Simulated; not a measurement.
System: B20 (FeSi-type) RuSi. Method: LDA (PAW).

Settings: plane-wave cutoff 520 eV, 8×8×8 k mesh, Fermi–Dirac smearing 0.01 eV, no spin polarisation, scalar-relativistic PAW data made under PBE.

Cell (measured lattice):

RuSi is taken in the cubic space group P2₁3 (No. 198), Pearson symbol cP8. Conventional cell: a = 4.706 Å, b = 4.706 Å, c = 4.706 Å, α = 90.00°, β = 90.00°, γ = 90.00°. Si on 4a is surrounded by 4 Ru at 2.382–2.414 Å and 3 Ru at 2.692 Å. Ru on 4a has 4 Si at 2.382–2.414 Å and 3 Si at 2.692 Å and 6 Ru at 2.883 Å. (Neighbours: up to the widest gap in distance over summed covalent radii, below 1.35, at either atom; cation-cation and far metal-metal contacts left out.)

Problem. Give the computed band gap, smallest direct gap on the k points sampled and direct gap at Γ.

Solution. 
- band gap: 0.21 eV
- smallest direct gap on the k points sampled: 0.33 eV
- direct gap at Γ: 1.32 eV

Measured, for comparison: band gap 0.28 ± 0.03 eV (temperature not stated, not corrected to a static lattice, resistivity; middle of the range; as tabulated in Tomczak (2018), arXiv:1802.07220).

Note: cell and atoms aren't relaxed at this level (largest force component 0.07 eV/Å, pressure -6.7 GPa).

Spin–orbit coupling is not included.

The computed numbers hold no vibrational or temperature effects.

The program is a first-principles code.
